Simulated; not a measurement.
TiBr₂ (CdI2 type, P-3m1), plane-wave PAW r²SCAN+D4, all energies at zero smearing, with the estimated change up to a 700 eV cutoff added, with one set of potentials and settings (totals compare only within such a set). Cell of 3 atoms (2 Br, 1 Ti): -8093.943 eV.

```
element              reference phase  E (eV/atom)
-------  ---------------------------  -----------
Br         Cmce, 4 atoms in the cell   -2792.9529
Ti       P6/mmm, 3 atoms in the cell   -2504.4584
```

Formation energy per atom, worked out: (-8093.943 − 2×(-2792.9529) − 1×(-2504.4584))/3 = -1.193 eV/atom (-115 kJ per mol of atoms), at 0 K, without zero-point energy or fitted corrections.

Measured, for comparison: ΔH_f (eV/atom) -1.40 [room temperature; 298 K; as given in Amanda Wang, Ryan Kingsbury, Matthew McDermott et al., Scientific Reports (2021), doi:10.1038/s41598-021-94550-5] against -1.19. The calculation is for a static lattice.

The workflow started from an entry of the Crystallography Open Database (COD). Its standing as an ambient phase is unchecked. The r²SCAN+D4 relaxation kept the symmetry of its start; whether a distortion lowers the energy is not shown. The run is not spin-polarised. The volume lies over 15 % below that of the usual cell of this phase: another minimum, or an error of the functional. The references are the lowest solids computed at this level, not always the standard phases.

Potentials: the later of the program's two PAW sets.
